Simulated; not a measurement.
System: chalcopyrite AgGaS₂. Method: PBEsol-D3(BJ) (PAW).

Numerical settings: plane-wave cutoff 520 eV, 8×8×8 k mesh, Fermi–Dirac smearing 0.01 eV, no spin polarisation, scalar-relativistic PAW data made under PBE.

Shape and atoms are relaxed at each volume.

The direct gap at Γ against volume; x = 100 ln(V/20.343 Å³). One gap is withheld.

| V (Å³/atom) | x | gap (eV) |
|---|---|---|
| 19.529 | -4.08 | 1.169 |
| 19.936 | -2.02 | 1.094 |
| 20.343 | 0.00 | 1.025 |
| 20.750 | 1.98 | 0.960 |
| 21.157 | 3.92 | ? |

Task: Fit a straight line to the rows shown, give the volume deformation potential and predict the withheld gap.

Result: Means of the 4 rows: x̄ = -1.030, ȳ = 1.0620 eV. Σ(x − x̄)(y − ȳ) = -0.7032 and Σ(x − x̄)² = 20.404, so the slope is -0.0345 eV per unit of x, and dE_g/d ln V = 100 × (-0.0345) eV. At x = 3.92: 1.0620 + (-0.0345) × (3.92 − (-1.030)) = 0.891 eV. The run gives 0.898 eV, 0.007 eV above the line, as the curve bends the same way over all rows.

Measured, for comparison: band gap 2.73 eV (temperature not stated, not corrected to a static lattice, direct or pseudo-direct at Γ; as tabulated in Ghosh et al. (2024), arXiv:2401.16805).

Spin–orbit coupling is not included.
